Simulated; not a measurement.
# Computed properties of Se

Se:
```cif
data_Se3
_chemical_formula_sum 'Se3'
_space_group_name_H-M_alt 'P3121'
_space_group_IT_number 152
_space_group_name_Hall 'P 31 2"'
_cell_length_a 4.06629
_cell_length_b 4.06629
_cell_length_c 5.13045
_cell_angle_alpha 90.000
_cell_angle_beta 90.000
_cell_angle_gamma 120.000
loop_
_atom_site_label
_atom_site_type_symbol
_atom_site_symmetry_multiplicity
_atom_site_Wyckoff_symbol
_atom_site_fract_x
_atom_site_fract_y
_atom_site_fract_z
_atom_site_occupancy
Se1 Se 3 b 0.75268 0.75268 0.50000 1
```

Space group P3_121 (No. 152), trigonal Se type; conventional cell a = b = 4.0663 Å, c = 5.1304 Å, α = β = 90.00°, γ = 120.00°.

Method: PBE+D3(BJ) (plane waves, PAW). The cell and atoms are relaxed at this level. Other levels are named where they apply.

### Cell and energy

```json
{
  "volume_per_atom": "24.49 Å³",
  "density": "5.35 g/cm³"
}
```

### Electronic structure

```json
{
  "band_gap": "0.47 eV (indirect)",
  "valence_band_maximum": "on the L–H line, 77 % of the way from L",
  "conduction_band_minimum": "at H (2 equivalent valleys)",
  "smallest_direct_gap_on_the_standard_path": "0.53 eV"
}
```

Measured values beside these (the calculation is for a static lattice, so differences also hold thermal and zero-point effects unless the basis says static lattice):

| quantity | measured | PBE+D3(BJ) | basis and source |
|---|---|---|---|
| gap (eV) | 1.95 | 0.47 (no spin–orbit coupling) | optical gap; temperature not stated; as given in Hadeel Moustafa, Jiban Kangsabanik, Fabian Bertoldo et al., Physical Review Materials (2024), arXiv:2306.05092 |

Symmetry was held in the PBE+D3(BJ) relaxation. Scalar-relativistic: spin–orbit coupling is off unless named, which matters more the heavier the elements.

Potentials: the later of the program's two PAW sets.
